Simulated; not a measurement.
Results of r²SCAN+rVV10 (plane waves, PAW) for rock-salt EuTe.

Run with plane-wave cutoff 560 eV, 14×14×14 k mesh, Fermi–Dirac smearing 0.05 eV, spin-polarised with parallel moments, scalar-relativistic PAW data made under PBE.

Computed at the level's own relaxed cell.

### Question
What does this level give for the volume per atom, bulk modulus, lattice parameter a and pressure derivative B′ of the bulk modulus?

### Answer

- volume per atom: 34.42 Å³/atom
- bulk modulus: 37.6 GPa
- lattice parameter a: 6.506 Å
- pressure derivative B′ of the bulk modulus: 4.2

Measured, for comparison: equilibrium volume per atom 35.90 Å³/atom (temperature not stated, not corrected to a static lattice; as tabulated in Söllinger et al. (2010), arXiv:0907.3836). Computed (rounded) less measured: equilibrium volume per atom -4.1 %.

Note: the magnetic order was assumed, not searched for or taken from measurement; the 4f shell is treated without U or exact exchange, so its levels and filling can be wrong.

Spin–orbit coupling is not included; it can open a gap where bands touch, and shift volumes and moduli.

Computed values are for the static lattice.
